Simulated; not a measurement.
SiC (wurtzite): measured values beside static-lattice DFT from the program (plane waves, PAW), each functional on its own relaxed cell.

Basis and source of the measured values:
- a, c: room temperature; as given in Beate Paulus, Fa-Jian Shi, Hermann Stoll, Journal of Physics Condensed Matter (1997), arXiv:cond-mat/9701136
- gap: temperature not stated; as given in Daiki Deguchi, Kazunori Sato, Hiori Kino et al., Japanese Journal of Applied Physics (2016), arXiv:1512.06930

```
quantity  measured  HSE06    LDA    PBE
--------  --------  -----  -----  -----
a (Å)        3.076  3.071  3.056  3.092
c (Å)        5.048  5.036  5.016  5.074
gap (eV)      3.33   3.17   2.13   2.31
```

Where the basis is not the static lattice, differences also hold thermal and zero-point effects, which the calculations leave out.

All cells were relaxed under the symmetry of their starts (and spin orders); stability against distortions was not tested throughout.

Potentials: the earlier of the program's two PAW sets. The files were generated under PBE; for other functionals the program regenerates the frozen cores, and for LDA and PBEsol the local potential too.

The program is a plane-wave DFT code.
